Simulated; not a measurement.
IrO₂ (rutile, P4_2/mnm), r²SCAN (plane waves, PAW), all energies at zero smearing, with the estimated change up to a 700 eV cutoff added, with one set of potentials and settings (totals compare only within such a set). Cell of 6 atoms (2 Ir, 4 O): -26169.723 eV.

```csv
element,reference phase,E (eV/atom)
Ir,"Fm-3m, 1 atoms in the cell",-11950.0469
O,"C2/m, 4 atoms in the cell, spin-polarised",-566.0346
```

Formation energy per atom, worked out: (-26169.723 − 2×(-11950.0469) − 4×(-566.0346))/6 = -0.915 eV/atom (-88 kJ per mol of atoms), at 0 K, without zero-point energy or fitted corrections.

Measured, for comparison: ΔH_f (eV/atom) -0.84 [room temperature; 298 K; sources disagree; as given in arXiv:1811.08952] against -0.92. The calculation is for a static lattice.

The cell was relaxed with r²SCAN under the symmetry of its start. No spin polarisation was allowed. The references are the lowest solids computed at this level, not always the standard phases (solids in place of the gases). Spin–orbit coupling is left out wherever it is not named.

Potentials: the earlier of the program's two PAW sets. The files were generated under PBE; for other functionals the program regenerates the frozen cores, and for LDA and PBEsol the local potential too.
